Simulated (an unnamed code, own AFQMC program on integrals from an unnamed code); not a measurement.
# CH₄Si (singlet): quantum Monte Carlo beside coupled cluster at scale of all distances = 1.475, 6-31G, part 2 of 2

unnamed code, Gaussian basis, and an in-house AFQMC program on its integrals; all values are calculated; 6-31G, frozen cores. The steps go on from the part before.

**13. UHF**

Contents of in.yaml:

```yaml
crystal:
  periodic: [false, false, false]
  atoms:
    - {symbol: Si, position_ang: [0.000000, 0.000000, 0.781586]}
    - {symbol: C, position_ang: [0.000000, 0.000000, -1.724114]}
    - {symbol: H, position_ang: [0.000000, 1.835573, 1.958251]}
    - {symbol: H, position_ang: [0.000000, -1.835573, 1.958251]}
    - {symbol: H, position_ang: [0.000000, 1.353268, -2.575068]}
    - {symbol: H, position_ang: [0.000000, -1.353268, -2.575068]}
basis:
  gaussian: {orbitals: 6-31G}
magnetization: {spin_polarized: true, initial_magnetization: 0}
hamiltonian: {xc: hf}
output: {orbitals: {seedname: orbitals}}
```

Started as:

```console
dft run in.yaml --threads 1 --pin off --events-out ev --progress --plain --max-ram 1382MiB
```

Log (excerpt; [...] marks lines left out):

```text
Functional definition: HF
  name "HF"
  cite "Fock, Z. Phys. 61, 126 (1930) doi:10.1007/BF01340294"
  parent pbe
[...]
395 factors; integrals over basis functions are off by at most 3.0e-4 eV
[...]
mean field -8942.38076233 eV, -328.6264316524 hartree, gradient 1.2e-5 eV, S^2 2.195355; 12 other end points of the search recorded, 0 dependent functions left out
reference -8942.38076233 eV, -328.6264316524 hartree; 12, 12 occupied and 18, 18 virtual orbitals, 395 factors
Total energy: -8942.38076233 eV, -328.6264316524 hartree
```

It took 1.6 s on 1 thread of Arm Neoverse V1, shared host.

From the report: ⟨S²⟩ of the determinant 2.195 (pure singlet: 0.00). The determinant is far from a pure spin state, so its energy mixes those of several spin states (harmless only where they are near-degenerate, as at dissociation).

**14. CCSD(T) on UHF**

Changes to in.yaml since step 13:

```diff
@@ -12,3 +12,2 @@
 magnetization: {spin_polarized: true, initial_magnetization: 0}
-hamiltonian: {xc: hf}
-output: {orbitals: {seedname: orbitals}}
+correlation: {method: ccsd_t, electrons: outside_noble_gas, hamiltonian_folder: ham}
```

Same command.

Log (excerpt; [...] marks lines left out):

```text
Functional definition: HF
  name "HF"
  cite "Fock, Z. Phys. 61, 126 (1930) doi:10.1007/BF01340294"
  parent pbe
[...]
395 factors; integrals over basis functions are off by at most 3.0e-4 eV
[...]
mean field -8942.38076233 eV, -328.6264316524 hartree, gradient 2.7e-6 eV, S^2 2.195354; 24 other end points of the search recorded, 0 dependent functions left out
determinant -8942.38076233 eV, -328.6264316524 hartree, with singles and doubles -8947.42791705 eV, -328.8119111670 hartree
[...]
second order -3.06483377 eV of doubles, -0.00000000 eV of singles
cycle   1  -5.18755481 eV  change    6.5e-7 eV  update   4.4e-6
[...]
cycle   5  -5.18753372 eV  change    3.3e-6 eV  update   1.4e-6
perturbative correction -0.29803478 eV, -0.0109525763 hartree
WARN: the results are in doubt because among natural orbitals full CI differs from the method by -0.231 eV
Total energy: -8947.86633083 eV, -328.8280225765 hartree
In doubt: among natural orbitals full CI differs from the method by -0.231 eV
```

Wall time 10 s (1 thread of Arm Neoverse V1, shared host).

From the report: ⟨S²⟩ of the determinant 2.195 (pure singlet: 0.00); correlation -5.4856 eV; T1 0.105; largest double amplitude 0.17. The determinant is far from a pure spin state, so its energy mixes those of several spin states (harmless only where they are near-degenerate, as at dissociation). The program marks this result as in doubt; its last lines say why.

This run also writes the integrals to the folder ham.

**15. CCSDT(Q) on UHF**

Changes to in.yaml since step 14:

```diff
@@ -12,2 +12,2 @@
 magnetization: {spin_polarized: true, initial_magnetization: 0}
-correlation: {method: ccsd_t, electrons: outside_noble_gas, hamiltonian_folder: ham}
+correlation: {method: ccsdt_q, electrons: outside_noble_gas}
```

Same command.

Log (excerpt; [...] marks lines left out):

```text
Functional definition: HF
  name "HF"
  cite "Fock, Z. Phys. 61, 126 (1930) doi:10.1007/BF01340294"
  parent pbe
[...]
677 factors; integrals over basis functions are off by at most 7.4e-8 eV
[...]
mean field -8942.38089098 eV, -328.6264363802 hartree, gradient 2.9e-6 eV, S^2 2.195378; 26 other end points of the search recorded, 0 dependent functions left out
[...]
reference -8942.38089098 eV, -328.6264363802 hartree; 6, 6 occupied and 18, 18 virtual orbitals, 677 factors
second order -3.06482877 eV of doubles, -0.00000000 eV of singles
cycle   1  -3.70886786 eV  change   -6.4e-1 eV  update   1.2e-1
[...]
cycle  56  -5.76270174 eV  change   -2.8e-7 eV  update   1.4e-7
perturbative correction -0.08987513 eV, -0.0033028500 hartree
Total energy: -8948.23346785 eV, -328.8415146130 hartree
```

Run time: 25 s. Hardware: 1 thread of Arm Neoverse V1, shared host.

From the report: ⟨S²⟩ of the determinant 2.195 (pure singlet: 0.00); correlation -5.8526 eV; T1 0.138; largest double amplitude 0.43. The determinant is far from a pure spin state, so its energy mixes those of several spin states (harmless only where they are near-degenerate, as at dissociation).

**16. Phaseless AFQMC, CISD trial on UHF**

It reads the integrals that the CCSD(T) run on this determinant wrote.

Started as:

```console
afqmc ham --method phaseless --trial cisd --walkers 70 --populations 1 --least-time 40 --time-step 0.005 --steps-per-block 50 --equilibration-blocks 40 --max-blocks 300 --target-error 0.00084 --factor-cut 1e-05 --start spin_pure --seed 2893 --release-times 0.24,0.51,0.99,1.62,2.4 --release-step 0.03 --release-every 4 --taylor-order 6
```

Log:

```text
orbitals 24  electrons 6 6  factors 152 of 395
reference energy -328.62643165 Eh
CCSD correlation -0.19063787 Eh in 24 cycles, weight of the determinant in the CISD state 0.5714
energy of the start -328.726882 Eh
 block  time / (1/Eh)  mean weight  energy / Eh
     1     0.250  1.0002  -328.754091
     2     0.500  0.9987  -328.766621
     3     0.750  0.9999  -328.779264
     4     1.000  0.9995  -328.782837
     5     1.250  0.9996  -328.788789
     6     1.500  1.0001  -328.794107
     7     1.750  0.9997  -328.791262
     8     2.000  0.9979  -328.796749
     9     2.250  1.0008  -328.798093
    10     2.500  0.9996  -328.810130
    17     4.250  1.0017  -328.852647
    25     6.250  1.0010  -328.815828
    33     8.250  0.9990  -328.819348
    41    10.250  0.9997  -328.811211
    49    12.250  1.0009  -328.820431
    57    14.250  1.0004  -328.832591
    65    16.250  0.9997  -328.836495
    73    18.250  1.0021  -328.846336
    81    20.250  1.0004  -328.833302
    89    22.250  0.9991  -328.828150
    97    24.250  1.0010  -328.819157
   105    26.250  1.0015  -328.813191
   113    28.250  1.0009  -328.825822
   121    30.250  0.9991  -328.834360
   129    32.250  1.0008  -328.847845
   137    34.250  0.9994  -328.814975
   145    36.250  1.0002  -328.844174
   153    38.250  1.0000  -328.838303
   161    40.250  0.9991  -328.837236
   169    42.250  1.0005  -328.830791
   177    44.250  1.0012  -328.843287
   185    46.250  0.9997  -328.833153
   193    48.250  0.9984  -328.853024
   201    50.250  0.9984  -328.821982
   209    52.250  1.0022  -328.836353
   217    54.250  1.0000  -328.862421
   225    56.250  1.0000  -328.842043
   233    58.250  0.9993  -328.817451
   241    60.250  1.0003  -328.837551
   249    62.250  1.0014  -328.861555
   257    64.250  0.9992  -328.842202
   265    66.250  1.0005  -328.816413
   273    68.250  1.0002  -328.840624
   281    70.250  1.0015  -328.828696
   289    72.250  1.0002  -328.845396
   297    74.250  1.0005  -328.853004
   305    76.250  0.9992  -328.816138
   313    78.250  1.0006  -328.815712
   321    80.250  0.9998  -328.862823
   329    82.250  1.0028  -328.854568
   337    84.250  1.0000  -328.825078
blocks merged  error / Eh  count
     1  0.000717  300
     2  0.000920  150
     4  0.001148  75
     8  0.001439  37
    16  0.001475  18
    32  0.001780  9
released: time / (1/Eh)  energy / Eh  error  mean overlap
  0.24  -328.835938  0.001336  0.9876
  0.51  -328.838222  0.001349  0.9876
  0.99  -328.838347  0.001594  1.0012
  1.62  -328.839159  0.001827  1.0127
  2.40  -328.841894  0.001925  1.0142
energy -328.835307 +/- 0.001475 Eh
```

Energy -8948.0645 ± 0.0401 eV. Caveats: constraint bias not in the error; error above the target; large difference.

**17. Phaseless AFQMC, single-determinant trial on UHF**

It reads the integrals that the CCSD(T) run on this determinant wrote.

Started as:

```console
afqmc ham --method phaseless --trial hf --walkers 140 --populations 1 --least-time 40 --time-step 0.005 --steps-per-block 20 --equilibration-blocks 160 --max-blocks 600 --target-error 0.00252 --factor-cut 1e-05 --start spin_pure --seed 6951 --taylor-order 6
```

Log:

```text
orbitals 24  electrons 6 6  factors 152 of 395
reference energy -328.62643165 Eh
CCSD correlation -0.19063787 Eh in 24 cycles, weight of the determinant in the CISD state 0.5714
energy of the start -328.657155 Eh
 block  time / (1/Eh)  mean weight  energy / Eh
     1     0.100  1.0003  -328.680243
     2     0.200  1.0000  -328.704338
     3     0.300  1.0008  -328.728962
     4     0.400  1.0006  -328.740214
     5     0.500  1.0013  -328.754928
     6     0.600  0.9999  -328.767155
     7     0.700  1.0011  -328.780103
     8     0.800  1.0018  -328.779208
     9     0.900  0.9995  -328.786982
    10     1.000  0.9989  -328.806411
    15     1.500  1.0003  -328.810409
    29     2.900  1.0001  -328.874968
    43     4.300  1.0005  -328.815930
    57     5.700  1.0008  -328.857605
    71     7.100  1.0001  -328.839342
    85     8.500  1.0006  -328.826069
    99     9.900  0.9988  -328.861054
   113    11.300  0.9999  -328.810915
   127    12.700  0.9997  -328.825265
   141    14.100  1.0005  -328.823461
   155    15.500  1.0001  -328.831208
   169    16.900  1.0003  -328.805654
   183    18.300  0.9994  -328.819426
   197    19.700  0.9999  -328.827990
   211    21.100  1.0009  -328.829685
   225    22.500  0.9990  -328.842969
   239    23.900  1.0012  -328.823088
   253    25.300  0.9985  -328.836907
   267    26.700  0.9980  -328.835661
   281    28.100  1.0000  -328.840357
   295    29.500  0.9988  -328.822965
   309    30.900  0.9988  -328.837903
   323    32.300  1.0001  -328.814148
   337    33.700  1.0004  -328.825407
   351    35.100  1.0005  -328.858278
   365    36.500  1.0002  -328.841664
   379    37.900  1.0007  -328.847921
   393    39.300  0.9981  -328.802797
   407    40.700  0.9997  -328.844796
   421    42.100  0.9990  -328.830673
   435    43.500  1.0009  -328.841435
   449    44.900  1.0005  -328.799138
   463    46.300  1.0000  -328.834216
   477    47.700  1.0006  -328.839387
   491    49.100  1.0001  -328.829087
   505    50.500  0.9990  -328.873084
   519    51.900  1.0002  -328.806666
   533    53.300  0.9989  -328.834288
   547    54.700  1.0014  -328.817993
blocks merged  error / Eh  count
     1  0.000854  400
     2  0.001154  200
     4  0.001535  100
     8  0.001816  50
    16  0.001995  25
    32  0.002395  12
energy -328.835752 +/- 0.001995 Eh
```

Energy -8948.0767 ± 0.0543 eV. Caveats: constraint bias not in the error; large difference. The error still grows with block length (0.0494 to 0.0652 eV), so the bar may be too small.

**18. Phaseless AFQMC, single-determinant trial on UHF (settings varied)**

It reads the integrals that the CCSD(T) run on this determinant wrote.

Started as:

```console
afqmc ham --method phaseless --trial hf --walkers 2 --populations 1 --least-time 40 --time-step 0.02 --steps-per-block 50 --equilibration-blocks 3 --max-blocks 60 --target-error 0.00168 --factor-cut 0.0001 --start determinant --seed 6310 --taylor-order 6
```

Log:

```text
orbitals 24  electrons 6 6  factors 126 of 395
reference energy -328.62643165 Eh
CCSD correlation -0.19063860 Eh in 24 cycles, weight of the determinant in the CISD state 0.5714
energy of the start -328.626432 Eh
 block  time / (1/Eh)  mean weight  energy / Eh
     1     1.000  0.9823  -328.813072
     2     2.000  1.0282  -328.818723
     3     3.000  1.0040  -328.792471
     4     4.000  1.0162  -328.760120
     5     5.000  0.9860  -328.789604
     6     6.000  1.0186  -328.708681
     7     7.000  1.0098  -328.977280
     8     8.000  0.9668  -329.209790
     9     9.000  1.0144  -328.752984
    10    10.000  0.9985  -328.746994
    11    11.000  1.0345  -328.792615
    12    12.000  0.9582  -328.771249
    13    13.000  1.0317  -328.850850
    14    14.000  1.0269  -328.779725
    15    15.000  1.0004  -328.827054
    16    16.000  1.0030  -328.794130
    17    17.000  0.9918  -328.703954
    18    18.000  1.0015  -328.722985
    19    19.000  1.0048  -328.704064
    20    20.000  0.9679  -328.735459
    21    21.000  0.9341  -328.752943
    22    22.000  1.0158  -328.841538
    23    23.000  1.0112  -328.816758
    24    24.000  1.0188  -328.934311
    25    25.000  0.9759  -328.828962
    26    26.000  1.0008  -328.803015
    27    27.000  1.0197  -328.894329
    28    28.000  1.0108  -328.857494
    29    29.000  0.9914  -328.787905
    30    30.000  1.0145  -328.826688
    31    31.000  1.0028  -328.755233
    32    32.000  0.9630  -328.780693
    33    33.000  1.0271  -328.941132
    34    34.000  1.0132  -328.738259
    35    35.000  0.9780  -328.690045
    36    36.000  0.9928  -328.913790
    37    37.000  0.9887  -328.647031
    38    38.000  1.0242  -328.739653
    39    39.000  1.0001  -328.798129
    40    40.000  0.9835  -328.786937
    41    41.000  1.0241  -328.935865
    42    42.000  0.9301  -328.846002
    43    43.000  0.9798  -328.919826
    44    44.000  0.9757  -328.819909
    45    45.000  0.9781  -328.707020
    46    46.000  1.0475  -328.754362
    47    47.000  0.9519  -328.717006
    48    48.000  0.9954  -328.883076
    49    49.000  0.9979  -329.179774
    50    50.000  1.0183  -328.886299
    51    51.000  1.0037  -328.774280
    52    52.000  1.0168  -328.910232
    53    53.000  0.9858  -328.814925
    54    54.000  0.9649  -328.660487
    55    55.000  0.9611  -328.751817
    56    56.000  0.9928  -328.756803
    57    57.000  1.0354  -328.722032
    58    58.000  1.0303  -328.860332
    59    59.000  1.0001  -328.737003
    60    60.000  1.0023  -328.741609
    61    61.000  1.0206  -328.853063
    62    62.000  0.9998  -328.763897
    63    63.000  0.9807  -328.784692
blocks merged  error / Eh  count
     1  0.013258  60
     2  0.013377  30
     4  0.013842  15
energy -328.809302 +/- 0.013377 Eh
```

Energy -8947.3569 ± 0.3640 eV. The run doesn't count as converged. Caveats: constraint bias not in the error; error not settled; error above the target; large difference.

**19. AFQMC on the ladder**

On the RHF determinant, counted from CCSDT(Q) (a yardstick, not exact):

```tsv
level	energy (eV)	from CCSDT(Q) (meV)	statistical error (meV)
HF	-8939.1286	+9176.7	
MP2	-8946.3192	+1986.0	
CCSD	-8947.5668	+738.5	
CCSD(T)	-8948.2455	+59.8	
CCSDT(Q)	-8948.3053	0.0	
Phaseless AFQMC, CISD trial, step 0.005, 70 walkers	-8947.9930	+312.3	58.1
Phaseless AFQMC, single-determinant trial, step 0.005, 140 walkers	-8947.0980	+1207.3	154.1
Phaseless AFQMC, first-order trial, step 0.005, 80 walkers	-8947.9478	+357.5	79.8
```

On the UHF determinant, counted from CCSDT(Q) (a yardstick, not exact):

```tsv
level	energy (eV)	from CCSDT(Q) (meV)	statistical error (meV)
HF	-8942.3808	+5852.7	
MP2	-8945.4456	+2787.9	
CCSD	-8947.5683	+665.2	
CCSD(T)	-8947.8663	+367.1	
CCSDT(Q)	-8948.2335	0.0	
Phaseless AFQMC, CISD trial, step 0.005, 70 walkers	-8948.0645	+168.9	40.1
Phaseless AFQMC, single-determinant trial, step 0.005, 140 walkers	-8948.0767	+156.8	54.3
```

The functionals' totals stand on their own zeros and serve differences with other points: PBE -8961.316 eV; r2SCAN -8965.034 eV; PBE0 -8961.397 eV; B3LYP -8967.259 eV; wB97M-V -8964.370 eV; B2PLYP -8960.391 eV.

**20. What came out**

What follows sums up all 2 parts.

| quantity | value |
| --- | --- |
| CCSD(T) on RHF from CCSDT(Q) | +59.8 meV |
| Phaseless AFQMC, CISD trial on RHF from CCSDT(Q) | +312.3 ± 58.1 meV |
| Phaseless AFQMC, single-determinant trial on RHF from CCSDT(Q) | +1207.3 ± 154.1 meV |
| CCSD(T) on UHF from CCSDT(Q) | +367.1 meV |
| Phaseless AFQMC, CISD trial on UHF from CCSDT(Q) | +168.9 ± 40.1 meV |
| Phaseless AFQMC, single-determinant trial on UHF from CCSDT(Q) | +156.8 ± 54.3 meV |

On RHF the phaseless walk with the CISD trial lies +312.3 meV from CCSDT(Q), 5 times its error bar. A single-determinant trial moves the result by +895.0 meV. On UHF the phaseless walk with the CISD trial lies +168.9 meV from CCSDT(Q), 4 times its error bar. Error bars are statistical and leave out the constraint, the time step and what remains of the start.
